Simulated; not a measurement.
# BNH (quartet): inputs that go wrong

2 inputs are run for BNH (quartet) as typed; the log has to tell whether the result can be used and what must change.

Program: an electronic-structure code, Gaussian basis. Level of theory: the settings change from run to run. These are calculated values, not measurements.

22 further runs of the same task are left out: 1 for a mislabelled method, 7 that didn't finish, 14 set aside as unsound or not needed.

## Step 1: What is computed

The geometry is a PBE0/def2-TZVP stationary point (not a proven minimum).

3 atoms, charge 0, spin multiplicity 4.

Atoms are counted from 1 here; the program's logs count them from 0.

Bond lengths: B1–N2 1.465 Å, N2–H3 1.030 Å. Angles: B1–N2–H3 111.7°.

## Step 2: Try 1

File in.yaml:

```yaml
crystal:
  periodic: [false, false, false]
  atoms:
    - {symbol: B, position_ang: [0.000000, 0.079752, 0.863775]}
    - {symbol: N, position_ang: [0.000000, -0.117617, -0.587927]}
    - {symbol: H, position_ang: [0.000000, 0.779045, -1.094669]}
basis:
  gaussian: {orbitals: STO-3G}
magnetization: {spin_polarized: false, initial_magnetization: 3}
correlation: {active_space: {window: {electrons: 40, orbitals: 30}}}
```

On the command line:

```sh
$ dft run in.yaml --threads 1 --pin off --events-out ev --progress --plain --max-ram 2393MiB
```

The log of the run:

```text
Functional definition: HF
  name "HF"
  cite "Fock, Z. Phys. 61, 126 (1930) doi:10.1007/BF01340294"
  parent pbe
  exchange = exact_x
  correlation = 0
143 factors; integrals over basis functions are off by at most 6.3e-5 eV
mean field evaluation 1: about -2133.7235 eV, gradient 8.0e0 eV
mean field evaluation 2: about -2133.7729 eV, gradient 8.0e0 eV
mean field evaluation 4: about -2135.2400 eV, gradient 2.8e0 eV
mean field evaluation 8: about -2135.3976 eV, gradient 6.6e-2 eV
mean field evaluation 16: about -2135.0298 eV, gradient 1.2e-2 eV
mean field evaluation 32: about -2135.3903 eV, gradient 3.4e-1 eV
mean field evaluation 64: about -2135.0298 eV, gradient 3.1e-5 eV
mean field -2135.39763465 eV, -78.4744156489 hartree, gradient 2.0e-6 eV, S^2 3.750000; 12 other end points of the search recorded, 0 dependent functions left out
reference -2135.39763465 eV, -78.4744156489 hartree; 8, 5 occupied and 3, 6 virtual orbitals, 143 factors
Error: 40 electrons in 30 orbitals form no window around the highest filled level of the reference
```

Wall time 0.23 s (1 thread of AMD EPYC 7B13, shared host).

**Diagnosis.** The run stopped with an error. The active window can't be built from these electrons and orbitals. Fix: choose counts that fit the spin, the electrons and the basis.

## Step 3: Try 2

File in.yaml:

```yaml
crystal:
  periodic: [false, false, false]
  atoms:
    - {symbol: B, position_ang: [0.050000, -0.117617, -0.587927]}
    - {symbol: N, position_ang: [0.000000, -0.117617, -0.587927]}
    - {symbol: H, position_ang: [0.000000, 0.779045, -1.094669]}
basis:
  gaussian: {orbitals: cc-pVDZ}
magnetization: {spin_polarized: false, initial_magnetization: 3}
hamiltonian: {pseudopotentials: {relativity: none}}
correlation: {method: sc_nevpt2, electrons: outside_noble_gas, active_space: {window: {electrons: 3, orbitals: 5}, states: [{multiplicity: 4, weights: [1, 0.5, 1, 0.5]}], root: 3}}
scf: {lower_state_search: off}
```

Launched as before.

The log of the run, cut to the lines that bear on the results:

```text
Functional definition: HF
  name "HF"
  cite "Fock, Z. Phys. 61, 126 (1930) doi:10.1007/BF01340294"
  parent pbe
[...]
520 factors; integrals over basis functions are off by at most 1.7e-7 eV
[...]
a density is far from that of the atoms, so the factors are made again for it
583 factors; integrals over basis functions are off by at most 1.5e-7 eV
[...]
mean field 5605.58262953 eV, 206.0013620349 hartree, gradient 1.6e-6 eV, S^2 3.750000; 1 other end points of the search recorded, 0 dependent functions left out
reference 5605.58262953 eV, 206.0013620349 hartree; 8, 5 occupied and 25, 28 virtual orbitals, 583 factors
state 5605.59939257 eV, 206.0019780654 hartree
state 5605.84822553 eV, 206.0111225079 hartree
state 5608.52976578 eV, 206.1096672946 hartree
state 5609.52392491 eV, 206.1462019685 hartree
state 5605.59939257 eV, 206.0019780654 hartree; corrected 5604.37844799 eV, 205.9571091795 hartree
state 5605.84822553 eV, 206.0111225079 hartree; corrected 5604.61832921 eV, 205.9659246516 hartree
state 5608.52976578 eV, 206.1096672946 hartree; corrected 5607.24555665 eV, 206.0624734792 hartree
state 5609.52392491 eV, 206.1462019685 hartree; corrected 5608.32695611 eV, 206.1022141765 hartree
Total energy: 5608.32695611 eV, 206.1022141765 hartree
Checks for a lower state left out: stability, starts, cluster_reference, orbital_swaps, neighbouring_geometries, increment
```

It took 0.55 s on 1 thread of AMD EPYC 7B13, shared host.

Diagnosis: The run converged, which proves nothing about the input. One atom lies on top of another. The shortest distance is 0.05 Å, against 1.03 Å in the geometry of step 1. Its energy belongs to another geometry. To mend it, restore its position.

## Step 4: Summary

```csv
try,level,ended,cause,time
1,"CASSCF(40,30)/STO-3G",stopped by an error,the active window can't be built from these electrons and orbitals,0.23 s
2,"NEVPT2(3,5)/cc-pVDZ",converged,one atom lies on top of another,0.55 s
```

1 stopped by an error, 1 converged. The input that converges on a wrong geometry or spin is the dangerous one: no error points at it, so geometry and ⟨S²⟩ have to be checked.
